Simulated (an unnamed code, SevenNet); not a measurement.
# Zinc-blende GaAs, formation enthalpy

Reference value: -0.37 eV/atom (measured, 298 K, not corrected to a static lattice, our sources range from -0.384 to -0.368; as tabulated in Zhang et al. (2018), doi:10.1038/s41524-018-0065-z).

```json
[
 {"level (code)": "SevenNet-0", "value (eV/atom)": "-0.346", "difference (eV/atom)": "+0.024"},
 {"level (code)": "LDA (unnamed code)", "value (eV/atom)": "-0.322", "difference (eV/atom)": "+0.048"},
 {"level (code)": "PBE (unnamed code)", "value (eV/atom)": "-0.352", "difference (eV/atom)": "+0.018"},
 {"level (code)": "PBEsol (unnamed code)", "value (eV/atom)": "-0.317", "difference (eV/atom)": "+0.053"},
 {"level (code)": "PBE-D3(BJ) (unnamed code)", "value (eV/atom)": "-0.311", "difference (eV/atom)": "+0.059"},
 {"level (code)": "rVV10 (unnamed code)", "value (eV/atom)": "-0.323", "difference (eV/atom)": "+0.047"},
 {"level (code)": "r²SCAN (unnamed code)", "value (eV/atom)": "-0.453", "difference (eV/atom)": "-0.083"},
 {"level (code)": "r²SCAN-D4 (unnamed code)", "value (eV/atom)": "-0.449", "difference (eV/atom)": "-0.079"},
 {"level (code)": "r²SCAN+rVV10 (unnamed code)", "value (eV/atom)": "-0.440", "difference (eV/atom)": "-0.070"}
]
```

Once the reference is moved by up to 0.030 eV/atom (a margin picked here for doubts on the reference and the settings, and for temperature and zero-point motion) and values within 0.010 eV/atom count as equal, the nearest can be PBE (+0.018 eV/atom), SevenNet-0 (+0.024 eV/atom), r²SCAN+rVV10 (-0.070 eV/atom) or r²SCAN-D4 (-0.079 eV/atom).

The reference isn't brought to a static lattice, while the calculations are for one, so the differences are not the levels' errors alone.  Each level is taken at its own relaxed cell. Cutoffs differ between the levels. The unnamed code's density-functional values are scalar-relativistic unless marked +SOC, with PAW data made under PBE.

Machine-learned potentials (SevenNet-0) are trained on DFT data: a solid inside that data is no test of them.

Differences are worked out from the printed values.

The unnamed code is an electronic-structure program.
